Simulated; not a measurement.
For rock-salt SrSe, PBEsol (PAW) gives:

```
Quantity                               Value
------------------------------  ------------
equilibrium lattice constant a       6.196 Å
bulk modulus B0                     45.4 GPa
cohesive energy                 4.49 eV/atom
band gap at the measured cell        2.08 eV
```

Question: What does Hartree–Fock (plane waves, PAW) give for the same quantities?

Answer: 
- lattice constant a: 6.473 Å (grows by 4.5 %)
- bulk modulus: 39.3 GPa (falls by 13 %)
- cohesive energy: 3.35 eV/atom (shrinks by 1.14 eV/atom)
- band gap at the measured cell: 8.88 eV (rises by 6.80 eV)

For comparison: lattice constant a 6.234 Å (measured, room temperature, not corrected to a static lattice; as tabulated in Lucero et al. (2012), arXiv:1111.4515).

Changes are worked out from the printed values.

Unless a cell is named, each level is at its own relaxed cell (PBEsol 29.73, Hartree–Fock 33.90 Å³/atom).

Levels without +SOC have no spin–orbit coupling; where heavier elements are present it shifts gaps, mostly down, and can invert bands. Density-functional gaps are differences of (generalised) Kohn–Sham levels.

Caveats: the Hartree–Fock cell is over a tenth larger in volume than the measured one, in the same rock-salt structure, since Hartree–Fock leaves out electron correlation, dispersion included. The program's density-functional and Hartree–Fock values are scalar-relativistic unless marked +SOC, with PAW data made under PBE.
